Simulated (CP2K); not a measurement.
**H2O (SMILES O): B3LYP/6-31G(d) (spherical functions)**

Aim: the vertical electron affinity of H2O at B3LYP/6-31G* (spherical functions), from 2 runs. 

The results are computed with CP2K 2026.2.

1 further run of the same task is left out (set aside as unsound or not needed).

**Experimental background.**

From NIST CCCBDB, for the gas: dipole moment 1.85 D.

The results are compared with them further down.

### 1 Starting point

The species is H2O (3 atoms), meant as a singlet with charge 0. As SMILES, `O`. The shape is that of a PBE0-D4/def2-TZVP optimisation.

Bond lengths: O1–H2 0.960 Å, O1–H3 0.960 Å. Angles: H2–O1–H3 105.1°.

### 2 The energy at B3LYP/6-31G(d) (spherical functions)

gas.inp

```
&GLOBAL
 PROJECT_NAME gas
 RUN_TYPE ENERGY
 PRINT_LEVEL MEDIUM
&END GLOBAL

&FORCE_EVAL
 METHOD Quickstep
 &DFT
  BASIS_SET_FILE_NAME ./6_31gs.basis
  POTENTIAL_FILE_NAME POTENTIAL
  &QS
   METHOD GAPW
   EPS_DEFAULT 1.0E-10
  &END QS
  &MGRID
   CUTOFF 280
   REL_CUTOFF 50
   NGRIDS 4
  &END MGRID
  &POISSON
   PERIODIC NONE
   POISSON_SOLVER WAVELET
  &END POISSON
  &SCF
   SCF_GUESS ATOMIC
   EPS_SCF 1.0E-06
   MAX_SCF 30
   &OT
    MINIMIZER DIIS
    PRECONDITIONER FULL_ALL
   &END OT
   &OUTER_SCF
    EPS_SCF 1.0E-06
    MAX_SCF 8
   &END OUTER_SCF
  &END SCF
  &XC
   &XC_FUNCTIONAL
    &HYB_GGA_XC_B3LYP
    &END HYB_GGA_XC_B3LYP
   &END XC_FUNCTIONAL
   &HF
    FRACTION 0.2
    &SCREENING
     EPS_SCHWARZ 1.0E-10
    &END SCREENING
    &MEMORY
     MAX_MEMORY 1050
    &END MEMORY
   &END HF
  &END XC
  &PRINT
   &MOMENTS
    PERIODIC F
    REFERENCE COM
    MAX_MOMENT 1
   &END MOMENTS
   &MO_CUBES
    NLUMO 5
    NHOMO -1
    WRITE_CUBE F
   &END MO_CUBES
   &LOWDIN ON
   &END LOWDIN
   &HIRSHFELD OFF
   &END HIRSHFELD
   &MO_MOLDEN ON
    NDIGITS 8
    NLUMO 5
   &END MO_MOLDEN
  &END PRINT
 &END DFT
 &SUBSYS
  &CELL
   ABC 11.3 11.3 11.3
   PERIODIC NONE
  &END CELL
  &COORD
   O     -0.302700     0.200200    -0.140600
   H      0.466500     0.548400     0.315300
   H     -0.163800    -0.748600    -0.174700
  &END COORD
  &TOPOLOGY
   &CENTER_COORDINATES
   &END CENTER_COORDINATES
  &END TOPOLOGY
  &KIND O
   BASIS_SET 6-31Gs
   POTENTIAL ALL
   LEBEDEV_GRID 194
   RADIAL_GRID 100
  &END KIND
  &KIND H
   BASIS_SET 6-31Gs
   POTENTIAL ALL
   LEBEDEV_GRID 194
   RADIAL_GRID 100
  &END KIND
 &END SUBSYS
&END FORCE_EVAL
```

Command:

```sh
OMP_NUM_THREADS=1 cp2k.psmp -i gas.inp > gas.out 2>&1
```

The log of the run:

```text
CP2K| version string:                                       CP2K version 2026.2
[...]
 GLOBAL| Method name                                                        CP2K
[...]
 GLOBAL| Run type                                                         ENERGY
[...]
 DFT| Spin restricted Kohn-Sham (RKS) calculation                            RKS
 DFT| Multiplicity                                                             1
[...]
 DFT| Charge                                                                   0
[...]
 FUNCTIONAL| HYB_GGA_XC_B3LYP:
[...]
 QS| Method:                                                                GAPW
[...]
 QS| Density cutoff [a.u.]:                                                140.0
[...]
 QS| Relative density cutoff [a.u.]:                                        25.0
[...]
                             - Atoms:                                          3
[...]
                             - Spherical basis functions:                     18
[...]
 Number of electrons:                                                         10
[...]
     1 OT DIIS     0.15E+00    2.0     0.34855777       -75.0967475887 -7.51E+01
[...]
    14 OT DIIS     0.15E+00    1.4     0.00000085       -76.4064317450 -5.66E-11
  *** SCF run converged in    14 steps ***
[...]
  Overlap energy of the core charge distribution:               0.00000010778700
  Self energy of the core charge distribution:                -75.73106814560732
  Core Hamiltonian energy:                                     -5.29747557897298
  Hartree energy:                                              21.75040246105719
  Exchange-correlation energy:                                 -3.50739971251312
  Hartree-Fock Exchange energy:                                -1.79209531313337
[...]
                     Mulliken Population Analysis
 #  Atom  Element  Kind  Atomic population                           Net charge
       1     O        1          8.797483                             -0.797483
       2     H        2          0.601270                              0.398730
       3     H        2          0.601247                              0.398753
 # Total charge                             10.000000                  0.000000
[...]
  Dipole moment [Debye]
    X=  0.1606048E+01 Y= -0.1062438E+01 Z=  0.7462483E+00  Total=      2.0652003
[...]
 HOMO - LUMO gap [eV] :    9.759952
 ENERGY| Total FORCE_EVAL ( QS ) energy [hartree]            -76.406431745026708
[...]
```

It took 22 s on 1 thread of Arm Neoverse V1, shared host; peak memory 0.77 GiB.

### 3 The doublet anion

run.inp

```
&GLOBAL
 PROJECT run
 RUN_TYPE ENERGY
 PRINT_LEVEL MEDIUM
&END GLOBAL

&FORCE_EVAL
 METHOD QUICKSTEP
 &DFT
  BASIS_SET_FILE_NAME ./6_31gs.basis
  POTENTIAL_FILE_NAME POTENTIAL
  CHARGE -1
  MULTIPLICITY 2
  UNRESTRICTED_KOHN_SHAM T
  &QS
   METHOD GAPW
   EPS_DEFAULT 1.0E-10
  &END QS
  &MGRID
   CUTOFF 280
   REL_CUTOFF 50
   NGRIDS 4
  &END MGRID
  &POISSON
   PERIODIC NONE
   POISSON_SOLVER WAVELET
  &END POISSON
  &SCF
   SCF_GUESS ATOMIC
   EPS_SCF 1.0E-06
   MAX_SCF 30
   &OT
    MINIMIZER DIIS
    PRECONDITIONER FULL_SINGLE_INVERSE
   &END OT
   &OUTER_SCF
    EPS_SCF 1.0E-06
    MAX_SCF 8
   &END OUTER_SCF
  &END SCF
  &XC
   &XC_FUNCTIONAL
    &HYB_GGA_XC_B3LYP
    &END HYB_GGA_XC_B3LYP
   &END XC_FUNCTIONAL
   &HF
    FRACTION 0.2
    &SCREENING
     EPS_SCHWARZ 1.0E-10
    &END SCREENING
    &MEMORY
     MAX_MEMORY 1050
    &END MEMORY
   &END HF
  &END XC
  &PRINT
   &MOMENTS
    PERIODIC F
    REFERENCE COM
    MAX_MOMENT 1
   &END MOMENTS
   &MO_CUBES
    NLUMO 5
    NHOMO -1
    WRITE_CUBE F
   &END MO_CUBES
   &LOWDIN ON
   &END LOWDIN
   &HIRSHFELD OFF
   &END HIRSHFELD
   &MO_MOLDEN ON
    NDIGITS 8
    NLUMO 5
   &END MO_MOLDEN
  &END PRINT
 &END DFT
 &SUBSYS
  &CELL
   ABC 11.3 11.3 11.3
   PERIODIC NONE
  &END CELL
  &COORD
   UNIT bohr
   O     -0.5720201     0.3783232    -0.2656955
   H      0.8815572     1.0363258     0.5958306
   H     -0.3095371    -1.4146490    -0.3301352
  &END COORD
  &TOPOLOGY
   &CENTER_COORDINATES
   &END CENTER_COORDINATES
  &END TOPOLOGY
  &KIND O
   BASIS_SET 6-31Gs
   POTENTIAL ALL
   LEBEDEV_GRID 194
   RADIAL_GRID 100
  &END KIND
  &KIND H
   BASIS_SET 6-31Gs
   POTENTIAL ALL
   LEBEDEV_GRID 194
   RADIAL_GRID 100
  &END KIND
 &END SUBSYS
&END FORCE_EVAL
```

Command:

```sh
OMP_NUM_THREADS=1 cp2k.psmp run.inp > run.out
```

The log of the run:

```text
CP2K| version string:                                       CP2K version 2026.2
[...]
 GLOBAL| Method name                                                        CP2K
[...]
 GLOBAL| Run type                                                         ENERGY
[...]
 DFT| Spin unrestricted (spin-polarized) Kohn-Sham calculation               UKS
 DFT| Multiplicity                                                             2
[...]
 DFT| Charge                                                                  -1
[...]
 FUNCTIONAL| HYB_GGA_XC_B3LYP:
[...]
 QS| Method:                                                                GAPW
[...]
 QS| Density cutoff [a.u.]:                                                140.0
[...]
 QS| Relative density cutoff [a.u.]:                                        25.0
[...]
                             - Atoms:                                          3
[...]
                             - Spherical basis functions:                     18
[...]
 Number of electrons:                                                          6
[...]
     1 OT DIIS     0.80E-01    2.8     0.80773244       -74.8700543236 -7.49E+01
[...]
    24 OT DIIS     0.80E-01    2.3     0.00000066       -76.2351465599  1.29E-11
  *** SCF run converged in    24 steps ***
[...]
  Overlap energy of the core charge distribution:               0.00000010778701
  Self energy of the core charge distribution:                -75.73106814560732
  Core Hamiltonian energy:                                     -4.90564484527154
  Hartree energy:                                              21.80210269483728
  Exchange-correlation energy:                                 -3.72819426920248
  Hartree-Fock Exchange energy:                                -1.83820313207597
[...]
                     Mulliken Population Analysis
 #  Atom  Element  Kind  Atomic population (alpha,beta) Net charge  Spin moment
       1     O        1         4.271447     4.388990    -0.660437    -0.117542
       2     H        2         0.864295     0.305521    -0.169815     0.558774
       3     H        2         0.864258     0.305490    -0.169748     0.558769
 # Total charge and spin        6.000000     5.000000    -1.000000     1.000000
[...]
  Dipole moment [Debye]
    X= -0.7153045E+00 Y=  0.4727542E+00 Z= -0.3321756E+00  Total=      0.9195095
[...]
 HOMO - LUMO gap [eV] :    9.087356
 ENERGY| Total FORCE_EVAL ( QS ) energy [hartree]            -76.235146559866635
[...]
```

Wall time 3.3 min (1 thread of Arm Neoverse V1, shared host); peak memory 0.96 GiB.

### 4 Results

At B3LYP/6-31G* (spherical functions):

| quantity | value |
| --- | --- |
| singlet H2O: total energy | -76.40643 Eh |
| singlet H2O: dipole moment | 2.07 D |
| singlet H2O: HOMO energy | -7.90 eV |
| singlet H2O: LUMO energy | 1.86 eV |
| singlet H2O: HOMO–LUMO gap | 9.76 eV |
| doublet anion: total energy | -76.23515 Eh |
| doublet anion: HOMO energy (highest over α and β) | 7.55 eV |
| doublet anion: LUMO energy (lowest over α and β) | 10.28 eV |
| doublet anion: ⟨S²⟩ | 0.751 |
| vertical electron affinity (to the doublet anion) | -4.661 eV |

What this shows: The anion lies 4.66 eV (107 kcal/mol) above the neutral: the electron isn't bound at this level, and such a value depends on the basis. Without diffuse functions anions come out too high. At B3LYP/6-31G*: Experiment gives 1.85 D for the dipole moment (NIST CCCBDB), so the computed value is 0.22 D (12 %) too high. The HOMO (doublet anion) lies at positive energy, 7.55 eV; only total energies tell whether the electron is bound.
